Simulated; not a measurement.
# SiHCl (triplet): PBE0, B3LYP, wB97M-V over a scan of the distance Cl1–H2 along a hydrogen transfer, 6-31G, part 2 of 3

Gaussian basis; 6-31G, all electrons in the functionals.

## 13. B3LYP, 1.335 Å

in.yaml

```yaml
crystal:
  periodic: [false, false, false]
  atoms:
    - {symbol: Cl, position_ang: [0.000000, 0.000000, -1.482333]}
    - {symbol: H, position_ang: [0.000000, 0.000000, -0.147333]}
    - {symbol: Si, position_ang: [0.000000, 0.000000, 1.629667]}
basis:
  gaussian: {orbitals: 6-31G}
magnetization: {spin_polarized: true, initial_magnetization: 2}
hamiltonian: {xc: {name: B3LYP}}
```

Command:

```console
$ dft run in.yaml --threads 1 --pin off --events-out ev --progress --plain --max-ram 3968MiB --backend cpu
```

The log of the run (excerpt; [...] marks lines left out):

```text
Functional definition: B3LYP
  name "B3LYP"
  cite "Stephens, Devlin, Chabalowski & Frisch, J. Phys. Chem. 98, 11623 (1994) doi:10.1021/j100096a001"
  cite "Becke, Phys. Rev. A 38, 3098 (1988) doi:10.1103/PhysRevA.38.3098"
  cite "Lee, Yang & Parr, Phys. Rev. B 37, 785 (1988) doi:10.1103/PhysRevB.37.785"
  cite "Vosko, Wilk & Nusair, Can. J. Phys. 58, 1200 (1980) doi:10.1139/p80-159"
[...]
312 factors; integrals over basis functions are off by at most 3.0e-4 eV
[...]
mean field -20412.24018250 eV, -750.1359907935 hartree, gradient 2.1e-6 eV, S^2 2.001368; 6 other end points of the search recorded, 0 dependent functions left out
reference -20412.24037501 eV, -750.1359978681 hartree; 17, 15 occupied and 11, 13 virtual orbitals, 312 factors
Total energy: -20412.24037501 eV, -750.1359978681 hartree
```

Run time: 1.8 s. Hardware: 1 thread of AMD EPYC 7R13, shared host.

From the report: ⟨S²⟩ of the determinant 2.001 (pure triplet: 2.00).

From 1.279 Å: -2.3 kcal/mol.

## 14. B3LYP, 1.391 Å

in.yaml

```yaml
crystal:
  periodic: [false, false, false]
  atoms:
    - {symbol: Cl, position_ang: [0.000000, 0.000000, -1.501000]}
    - {symbol: H, position_ang: [0.000000, 0.000000, -0.110000]}
    - {symbol: Si, position_ang: [0.000000, 0.000000, 1.611000]}
basis:
  gaussian: {orbitals: 6-31G}
magnetization: {spin_polarized: true, initial_magnetization: 2}
hamiltonian: {xc: {name: B3LYP}}
```

Launched as before.

The log of the run (excerpt; [...] marks lines left out):

```text
Functional definition: B3LYP
  name "B3LYP"
  cite "Stephens, Devlin, Chabalowski & Frisch, J. Phys. Chem. 98, 11623 (1994) doi:10.1021/j100096a001"
  cite "Becke, Phys. Rev. A 38, 3098 (1988) doi:10.1103/PhysRevA.38.3098"
  cite "Lee, Yang & Parr, Phys. Rev. B 37, 785 (1988) doi:10.1103/PhysRevB.37.785"
  cite "Vosko, Wilk & Nusair, Can. J. Phys. 58, 1200 (1980) doi:10.1139/p80-159"
[...]
312 factors; integrals over basis functions are off by at most 3.1e-4 eV
[...]
mean field -20412.28172563 eV, -750.1375174756 hartree, gradient 6.1e-6 eV, S^2 2.001727; 6 other end points of the search recorded, 0 dependent functions left out
reference -20412.28191850 eV, -750.1375245631 hartree; 17, 15 occupied and 11, 13 virtual orbitals, 312 factors
Total energy: -20412.28191850 eV, -750.1375245631 hartree
```

It took 1.8 s on 1 thread of AMD EPYC 7R13, shared host.

From the report: ⟨S²⟩ of the determinant 2.002 (pure triplet: 2.00).

From 1.279 Å: -3.3 kcal/mol.

## 15. B3LYP, 1.447 Å

in.yaml

```yaml
crystal:
  periodic: [false, false, false]
  atoms:
    - {symbol: Cl, position_ang: [0.000000, 0.000000, -1.519667]}
    - {symbol: H, position_ang: [0.000000, 0.000000, -0.072667]}
    - {symbol: Si, position_ang: [0.000000, 0.000000, 1.592333]}
basis:
  gaussian: {orbitals: 6-31G}
magnetization: {spin_polarized: true, initial_magnetization: 2}
hamiltonian: {xc: {name: B3LYP}}
```

The command is unchanged.

The log of the run (excerpt; [...] marks lines left out):

```text
Functional definition: B3LYP
  name "B3LYP"
  cite "Stephens, Devlin, Chabalowski & Frisch, J. Phys. Chem. 98, 11623 (1994) doi:10.1021/j100096a001"
  cite "Becke, Phys. Rev. A 38, 3098 (1988) doi:10.1103/PhysRevA.38.3098"
  cite "Lee, Yang & Parr, Phys. Rev. B 37, 785 (1988) doi:10.1103/PhysRevB.37.785"
  cite "Vosko, Wilk & Nusair, Can. J. Phys. 58, 1200 (1980) doi:10.1139/p80-159"
[...]
312 factors; integrals over basis functions are off by at most 2.9e-4 eV
[...]
mean field -20412.28129609 eV, -750.1375016902 hartree, gradient 1.2e-6 eV, S^2 2.002084; 2 other end points of the search recorded, 0 dependent functions left out
reference -20412.28148937 eV, -750.1375087931 hartree; 17, 15 occupied and 11, 13 virtual orbitals, 312 factors
Total energy: -20412.28148937 eV, -750.1375087931 hartree
```

Run time: 1 s. Hardware: 1 thread of AMD EPYC 7R13, shared host.

From the report: ⟨S²⟩ of the determinant 2.002 (pure triplet: 2.00).

From 1.279 Å: -3.3 kcal/mol.

## 16. B3LYP, 1.503 Å

in.yaml

```yaml
crystal:
  periodic: [false, false, false]
  atoms:
    - {symbol: Cl, position_ang: [0.000000, 0.000000, -1.538333]}
    - {symbol: H, position_ang: [0.000000, 0.000000, -0.035333]}
    - {symbol: Si, position_ang: [0.000000, 0.000000, 1.573667]}
basis:
  gaussian: {orbitals: 6-31G}
magnetization: {spin_polarized: true, initial_magnetization: 2}
hamiltonian: {xc: {name: B3LYP}}
```

Launched as before.

The log of the run (excerpt; [...] marks lines left out):

```text
Functional definition: B3LYP
  name "B3LYP"
  cite "Stephens, Devlin, Chabalowski & Frisch, J. Phys. Chem. 98, 11623 (1994) doi:10.1021/j100096a001"
  cite "Becke, Phys. Rev. A 38, 3098 (1988) doi:10.1103/PhysRevA.38.3098"
  cite "Lee, Yang & Parr, Phys. Rev. B 37, 785 (1988) doi:10.1103/PhysRevB.37.785"
  cite "Vosko, Wilk & Nusair, Can. J. Phys. 58, 1200 (1980) doi:10.1139/p80-159"
[...]
312 factors; integrals over basis functions are off by at most 2.8e-4 eV
[...]
mean field -20412.24770341 eV, -750.1362671820 hartree, gradient 7.8e-6 eV, S^2 2.002374; 2 other end points of the search recorded, 0 dependent functions left out
reference -20412.24789718 eV, -750.1362743030 hartree; 17, 15 occupied and 11, 13 virtual orbitals, 312 factors
Total energy: -20412.24789718 eV, -750.1362743030 hartree
```

Wall time 1 s (1 thread of AMD EPYC 7R13, shared host).

From the report: ⟨S²⟩ of the determinant 2.002 (pure triplet: 2.00).

From 1.279 Å: -2.5 kcal/mol.

## 17. B3LYP, 1.560 Å

in.yaml

```yaml
crystal:
  periodic: [false, false, false]
  atoms:
    - {symbol: Cl, position_ang: [0.000000, 0.000000, -1.557333]}
    - {symbol: H, position_ang: [0.000000, 0.000000, 0.002667]}
    - {symbol: Si, position_ang: [0.000000, 0.000000, 1.554667]}
basis:
  gaussian: {orbitals: 6-31G}
magnetization: {spin_polarized: true, initial_magnetization: 2}
hamiltonian: {xc: {name: B3LYP}}
```

Launched as before.

The log of the run (excerpt; [...] marks lines left out):

```text
Functional definition: B3LYP
  name "B3LYP"
  cite "Stephens, Devlin, Chabalowski & Frisch, J. Phys. Chem. 98, 11623 (1994) doi:10.1021/j100096a001"
  cite "Becke, Phys. Rev. A 38, 3098 (1988) doi:10.1103/PhysRevA.38.3098"
  cite "Lee, Yang & Parr, Phys. Rev. B 37, 785 (1988) doi:10.1103/PhysRevB.37.785"
  cite "Vosko, Wilk & Nusair, Can. J. Phys. 58, 1200 (1980) doi:10.1139/p80-159"
[...]
312 factors; integrals over basis functions are off by at most 2.7e-4 eV
[...]
mean field -20412.18112265 eV, -750.1338203840 hartree, gradient 9.1e-6 eV, S^2 2.002547; 2 other end points of the search recorded, 0 dependent functions left out
reference -20412.18131696 eV, -750.1338275248 hartree; 17, 15 occupied and 11, 13 virtual orbitals, 312 factors
Total energy: -20412.18131696 eV, -750.1338275248 hartree
```

It took 1.1 s on 1 thread of AMD EPYC 7R13, shared host.

From the report: ⟨S²⟩ of the determinant 2.003 (pure triplet: 2.00).

From 1.279 Å: -1.0 kcal/mol.

## 18. B3LYP, 1.616 Å

in.yaml

```yaml
crystal:
  periodic: [false, false, false]
  atoms:
    - {symbol: Cl, position_ang: [0.000000, 0.000000, -1.576000]}
    - {symbol: H, position_ang: [0.000000, 0.000000, 0.040000]}
    - {symbol: Si, position_ang: [0.000000, 0.000000, 1.536000]}
basis:
  gaussian: {orbitals: 6-31G}
magnetization: {spin_polarized: true, initial_magnetization: 2}
hamiltonian: {xc: {name: B3LYP}}
```

The command is unchanged.

The log of the run (excerpt; [...] marks lines left out):

```text
Functional definition: B3LYP
  name "B3LYP"
  cite "Stephens, Devlin, Chabalowski & Frisch, J. Phys. Chem. 98, 11623 (1994) doi:10.1021/j100096a001"
  cite "Becke, Phys. Rev. A 38, 3098 (1988) doi:10.1103/PhysRevA.38.3098"
  cite "Lee, Yang & Parr, Phys. Rev. B 37, 785 (1988) doi:10.1103/PhysRevB.37.785"
  cite "Vosko, Wilk & Nusair, Can. J. Phys. 58, 1200 (1980) doi:10.1139/p80-159"
[...]
312 factors; integrals over basis functions are off by at most 2.6e-4 eV
[...]
mean field -20412.07924200 eV, -750.1300763394 hartree, gradient 2.6e-5 eV, S^2 2.002580; 2 other end points of the search recorded, 0 dependent functions left out
reference -20412.07943681 eV, -750.1300834986 hartree; 17, 15 occupied and 11, 13 virtual orbitals, 312 factors
Total energy: -20412.07943681 eV, -750.1300834986 hartree
```

Run time: 1 s. Hardware: 1 thread of AMD EPYC 7R13, shared host.

From the report: ⟨S²⟩ of the determinant 2.003 (pure triplet: 2.00).

From 1.279 Å: +1.4 kcal/mol.

## 19. B3LYP, 1.672 Å

in.yaml

```yaml
crystal:
  periodic: [false, false, false]
  atoms:
    - {symbol: Cl, position_ang: [0.000000, 0.000000, -1.594667]}
    - {symbol: H, position_ang: [0.000000, 0.000000, 0.077333]}
    - {symbol: Si, position_ang: [0.000000, 0.000000, 1.517333]}
basis:
  gaussian: {orbitals: 6-31G}
magnetization: {spin_polarized: true, initial_magnetization: 2}
hamiltonian: {xc: {name: B3LYP}}
```

The command is unchanged.

The log of the run (excerpt; [...] marks lines left out):

```text
Functional definition: B3LYP
  name "B3LYP"
  cite "Stephens, Devlin, Chabalowski & Frisch, J. Phys. Chem. 98, 11623 (1994) doi:10.1021/j100096a001"
  cite "Becke, Phys. Rev. A 38, 3098 (1988) doi:10.1103/PhysRevA.38.3098"
  cite "Lee, Yang & Parr, Phys. Rev. B 37, 785 (1988) doi:10.1103/PhysRevB.37.785"
  cite "Vosko, Wilk & Nusair, Can. J. Phys. 58, 1200 (1980) doi:10.1139/p80-159"
[...]
312 factors; integrals over basis functions are off by at most 2.4e-4 eV
[...]
mean field -20411.93126029 eV, -750.1246381118 hartree, gradient 3.9e-5 eV, S^2 2.002498; 2 other end points of the search recorded, 0 dependent functions left out
reference -20411.93145549 eV, -750.1246452854 hartree; 17, 15 occupied and 11, 13 virtual orbitals, 312 factors
Total energy: -20411.93145549 eV, -750.1246452854 hartree
```

Wall time 0.92 s (1 thread of AMD EPYC 7R13, shared host).

From the report: ⟨S²⟩ of the determinant 2.002 (pure triplet: 2.00).

From 1.279 Å: +4.8 kcal/mol.

## 20. wB97M-V, 1.189 Å

in.yaml

```yaml
crystal:
  periodic: [false, false, false]
  atoms:
    - {symbol: Cl, position_ang: [0.000000, 0.000000, -1.433667]}
    - {symbol: H, position_ang: [0.000000, 0.000000, -0.244667]}
    - {symbol: Si, position_ang: [0.000000, 0.000000, 1.678333]}
basis:
  gaussian: {orbitals: 6-31G}
magnetization: {spin_polarized: true, initial_magnetization: 2}
hamiltonian: {xc: {name: wB97M-V}}
output: {orbitals: {seedname: orbitals}}
```

Same command.

The log of the run (excerpt; [...] marks lines left out):

```text
Functional definition: wB97M-V
  name "wB97M-V"
  cite "Mardirossian & Head-Gordon, J. Chem. Phys. 144, 214110 (2016) doi:10.1063/1.4952647"
  cite "Becke, J. Chem. Phys. 107, 8554 (1997) doi:10.1063/1.475007"
  cite "Vydrov & Van Voorhis, J. Chem. Phys. 133, 244103 (2010) doi:10.1063/1.3521275"
  # Of w^i u^j: cxij and so on, Table III.
[...]
  gx(w, u) = 1 - cx + cx01*u + cx10*w
[...]
312 factors; integrals over basis functions are off by at most 2.4e-4 eV
121 factors; integrals over basis functions are off by at most 3.4e-6 eV
[...]
mean field -20409.56267464 eV, -750.0375941947 hartree, gradient 4.9e-6 eV, S^2 2.000607; 1 other end points of the search recorded, 0 dependent functions left out
reference -20409.56270449 eV, -750.0375952916 hartree; 17, 15 occupied and 11, 13 virtual orbitals, 312 factors
Total energy: -20409.56270449 eV, -750.0375952916 hartree
```

Wall time 4.5 s (1 thread of AMD EPYC 7R13, shared host).

From the report: ⟨S²⟩ of the determinant 2.001 (pure triplet: 2.00).

## 21. wB97M-V, 1.279 Å

in.yaml

```yaml
crystal:
  periodic: [false, false, false]
  atoms:
    - {symbol: Cl, position_ang: [0.000000, 0.000000, -1.463600]}
    - {symbol: H, position_ang: [0.000000, 0.000000, -0.184800]}
    - {symbol: Si, position_ang: [0.000000, 0.000000, 1.648400]}
basis:
  gaussian: {orbitals: 6-31G}
magnetization: {spin_polarized: true, initial_magnetization: 2}
hamiltonian: {xc: {name: wB97M-V}}
output: {orbitals: {seedname: orbitals}}
```

Same command.

The log of the run (excerpt; [...] marks lines left out):

```text
Functional definition: wB97M-V
  name "wB97M-V"
  cite "Mardirossian & Head-Gordon, J. Chem. Phys. 144, 214110 (2016) doi:10.1063/1.4952647"
  cite "Becke, J. Chem. Phys. 107, 8554 (1997) doi:10.1063/1.475007"
  cite "Vydrov & Van Voorhis, J. Chem. Phys. 133, 244103 (2010) doi:10.1063/1.3521275"
  # Of w^i u^j: cxij and so on, Table III.
[...]
  gx(w, u) = 1 - cx + cx01*u + cx10*w
[...]
312 factors; integrals over basis functions are off by at most 2.9e-4 eV
121 factors; integrals over basis functions are off by at most 3.4e-6 eV
[...]
mean field -20409.88545620 eV, -750.0494561981 hartree, gradient 1.2e-6 eV, S^2 2.001154; 1 other end points of the search recorded, 0 dependent functions left out
reference -20409.88548615 eV, -750.0494572987 hartree; 17, 15 occupied and 11, 13 virtual orbitals, 312 factors
Total energy: -20409.88548615 eV, -750.0494572987 hartree
```

Wall time 3.6 s (1 thread of AMD EPYC 7R13, shared host).

From the report: ⟨S²⟩ of the determinant 2.001 (pure triplet: 2.00).

## 22. wB97M-V, 1.335 Å

in.yaml

```yaml
crystal:
  periodic: [false, false, false]
  atoms:
    - {symbol: Cl, position_ang: [0.000000, 0.000000, -1.482333]}
    - {symbol: H, position_ang: [0.000000, 0.000000, -0.147333]}
    - {symbol: Si, position_ang: [0.000000, 0.000000, 1.629667]}
basis:
  gaussian: {orbitals: 6-31G}
magnetization: {spin_polarized: true, initial_magnetization: 2}
hamiltonian: {xc: {name: wB97M-V}}
output: {orbitals: {seedname: orbitals}}
```

Launched as before.

The log of the run (excerpt; [...] marks lines left out):

```text
Functional definition: wB97M-V
  name "wB97M-V"
  cite "Mardirossian & Head-Gordon, J. Chem. Phys. 144, 214110 (2016) doi:10.1063/1.4952647"
  cite "Becke, J. Chem. Phys. 107, 8554 (1997) doi:10.1063/1.475007"
  cite "Vydrov & Van Voorhis, J. Chem. Phys. 133, 244103 (2010) doi:10.1063/1.3521275"
  # Of w^i u^j: cxij and so on, Table III.
[...]
  gx(w, u) = 1 - cx + cx01*u + cx10*w
[...]
312 factors; integrals over basis functions are off by at most 3.0e-4 eV
121 factors; integrals over basis functions are off by at most 3.7e-6 eV
[...]
mean field -20409.96216078 eV, -750.0522750395 hartree, gradient 2.9e-6 eV, S^2 2.001703; 1 other end points of the search recorded, 0 dependent functions left out
reference -20409.96219080 eV, -750.0522761427 hartree; 17, 15 occupied and 11, 13 virtual orbitals, 312 factors
Total energy: -20409.96219080 eV, -750.0522761427 hartree
```

Run time: 3.6 s. Hardware: 1 thread of AMD EPYC 7R13, shared host.

From the report: ⟨S²⟩ of the determinant 2.002 (pure triplet: 2.00).

From 1.279 Å: -1.8 kcal/mol.

## 23. wB97M-V, 1.391 Å

in.yaml

```yaml
crystal:
  periodic: [false, false, false]
  atoms:
    - {symbol: Cl, position_ang: [0.000000, 0.000000, -1.501000]}
    - {symbol: H, position_ang: [0.000000, 0.000000, -0.110000]}
    - {symbol: Si, position_ang: [0.000000, 0.000000, 1.611000]}
basis:
  gaussian: {orbitals: 6-31G}
magnetization: {spin_polarized: true, initial_magnetization: 2}
hamiltonian: {xc: {name: wB97M-V}}
output: {orbitals: {seedname: orbitals}}
```

Launched as before.

The log of the run (excerpt; [...] marks lines left out):

```text
Functional definition: wB97M-V
  name "wB97M-V"
  cite "Mardirossian & Head-Gordon, J. Chem. Phys. 144, 214110 (2016) doi:10.1063/1.4952647"
  cite "Becke, J. Chem. Phys. 107, 8554 (1997) doi:10.1063/1.475007"
  cite "Vydrov & Van Voorhis, J. Chem. Phys. 133, 244103 (2010) doi:10.1063/1.3521275"
  # Of w^i u^j: cxij and so on, Table III.
[...]
  gx(w, u) = 1 - cx + cx01*u + cx10*w
[...]
312 factors; integrals over basis functions are off by at most 3.1e-4 eV
121 factors; integrals over basis functions are off by at most 3.4e-6 eV
[...]
mean field -20409.97800865 eV, -750.0528574381 hartree, gradient 6.2e-6 eV, S^2 2.002407; 1 other end points of the search recorded, 0 dependent functions left out
reference -20409.97803874 eV, -750.0528585438 hartree; 17, 15 occupied and 11, 13 virtual orbitals, 312 factors
Total energy: -20409.97803874 eV, -750.0528585438 hartree
```

Run time: 3.7 s. Hardware: 1 thread of AMD EPYC 7R13, shared host.

From the report: ⟨S²⟩ of the determinant 2.002 (pure triplet: 2.00).

From 1.279 Å: -2.1 kcal/mol.

## 24. wB97M-V, 1.447 Å

in.yaml

```yaml
crystal:
  periodic: [false, false, false]
  atoms:
    - {symbol: Cl, position_ang: [0.000000, 0.000000, -1.519667]}
    - {symbol: H, position_ang: [0.000000, 0.000000, -0.072667]}
    - {symbol: Si, position_ang: [0.000000, 0.000000, 1.592333]}
basis:
  gaussian: {orbitals: 6-31G}
magnetization: {spin_polarized: true, initial_magnetization: 2}
hamiltonian: {xc: {name: wB97M-V}}
output: {orbitals: {seedname: orbitals}}
```

The command is unchanged.

The log of the run (excerpt; [...] marks lines left out):

```text
Functional definition: wB97M-V
  name "wB97M-V"
  cite "Mardirossian & Head-Gordon, J. Chem. Phys. 144, 214110 (2016) doi:10.1063/1.4952647"
  cite "Becke, J. Chem. Phys. 107, 8554 (1997) doi:10.1063/1.475007"
  cite "Vydrov & Van Voorhis, J. Chem. Phys. 133, 244103 (2010) doi:10.1063/1.3521275"
  # Of w^i u^j: cxij and so on, Table III.
[...]
  gx(w, u) = 1 - cx + cx01*u + cx10*w
[...]
312 factors; integrals over basis functions are off by at most 2.9e-4 eV
121 factors; integrals over basis functions are off by at most 3.6e-6 eV
[...]
mean field -20409.95194074 eV, -750.0518994600 hartree, gradient 1.5e-6 eV, S^2 2.003204; 1 other end points of the search recorded, 0 dependent functions left out
reference -20409.95197090 eV, -750.0519005683 hartree; 17, 15 occupied and 11, 13 virtual orbitals, 312 factors
Total energy: -20409.95197090 eV, -750.0519005683 hartree
```

Wall time 3.7 s (1 thread of AMD EPYC 7R13, shared host).

From the report: ⟨S²⟩ of the determinant 2.003 (pure triplet: 2.00).

From 1.279 Å: -1.5 kcal/mol.

## 25. wB97M-V, 1.503 Å

in.yaml

```yaml
crystal:
  periodic: [false, false, false]
  atoms:
    - {symbol: Cl, position_ang: [0.000000, 0.000000, -1.538333]}
    - {symbol: H, position_ang: [0.000000, 0.000000, -0.035333]}
    - {symbol: Si, position_ang: [0.000000, 0.000000, 1.573667]}
basis:
  gaussian: {orbitals: 6-31G}
magnetization: {spin_polarized: true, initial_magnetization: 2}
hamiltonian: {xc: {name: wB97M-V}}
output: {forces: true, orbitals: {seedname: orbitals}}
```

The command is unchanged.

The log of the run:

```text
Functional definition: wB97M-V
  name "wB97M-V"
  cite "Mardirossian & Head-Gordon, J. Chem. Phys. 144, 214110 (2016) doi:10.1063/1.4952647"
  cite "Becke, J. Chem. Phys. 107, 8554 (1997) doi:10.1063/1.475007"
  cite "Vydrov & Van Voorhis, J. Chem. Phys. 133, 244103 (2010) doi:10.1063/1.3521275"
  # Of w^i u^j: cxij and so on, Table III.
  parameter omega = 0.3/bohr
  parameter cx = 0.15
  parameter cx01 = 1.007
  parameter cx10 = 0.259
  parameter css00 = 0.443
  parameter css04 = -1.437
  parameter css10 = -4.535
  parameter css20 = -3.390
  parameter css43 = 4.278
  parameter cos00 = 1.000
  parameter cos10 = 1.358
  parameter cos20 = 2.924
  parameter cos21 = -8.812
  parameter cos60 = -1.390
  parameter cos61 = 9.142
  parameter b = 6.0
  parameter c = 0.01
  gx(w, u) = 1 - cx + cx01*u + cx10*w
  gss(w, u) = css00 + css04*u^4 + css10*w + css20*w^2 + css43*w^4*u^3
  gos(w, u) = cos00 + cos10*w + (cos20 + cos21*u)*w^2 + (cos60 + cos61*u)*w^6
  exchange = spin_sum(e_x_unif_sr(omega)*gx(b97_w, b97_u_x)) + cx*exact_x_sr(omega) + exact_x_lr(omega)
  correlation = spin_sum(e_c_pw_mod_same_spin*gss(b97_w, b97_u_same))
      + integral(e_c_pw_mod_opposite_spin*gos(b97_w_opposite, b97_u_opposite)) + vv10(b, c)
312 factors; integrals over basis functions are off by at most 2.8e-4 eV
121 factors; integrals over basis functions are off by at most 4.1e-6 eV
mean field evaluation 1: about -20408.9843 eV, gradient 9.7e0 eV
mean field evaluation 2: about -20409.5627 eV, gradient 7.1e0 eV
mean field evaluation 4: about -20409.8776 eV, gradient 2.0e-1 eV
mean field evaluation 8: about -20409.8943 eV, gradient 1.6e-2 eV
mean field evaluation 16: about -20409.8943 eV, gradient 6.0e-5 eV
mean field -20409.89430103 eV, -750.0497812397 hartree, gradient 4.9e-6 eV, S^2 2.003963; 1 other end points of the search recorded, 0 dependent functions left out
the calculation of the forces begins
reference -20409.89433125 eV, -750.0497823502 hartree; 17, 15 occupied and 11, 13 virtual orbitals, 312 factors
Total energy: -20409.89433125 eV, -750.0497823502 hartree
Atom 0 at     0.000000     0.000000    -1.538333 Å, force     0.000000    -0.000000    -0.859689 eV/Å
Atom 1 at     0.000000     0.000000    -0.035333 Å, force    -0.000000    -0.000000    -1.283773 eV/Å
Atom 2 at     0.000000     0.000000     1.573667 Å, force     0.000000    -0.000000     2.143462 eV/Å
Dipole moment:    -0.000000     0.000000     0.752556 e Å
```

Wall time 3.5 s (1 thread of AMD EPYC 7R13, shared host).

From the report: ⟨S²⟩ of the determinant 2.004 (pure triplet: 2.00).

From 1.279 Å: -0.2 kcal/mol.

[end of part 2 of 3]
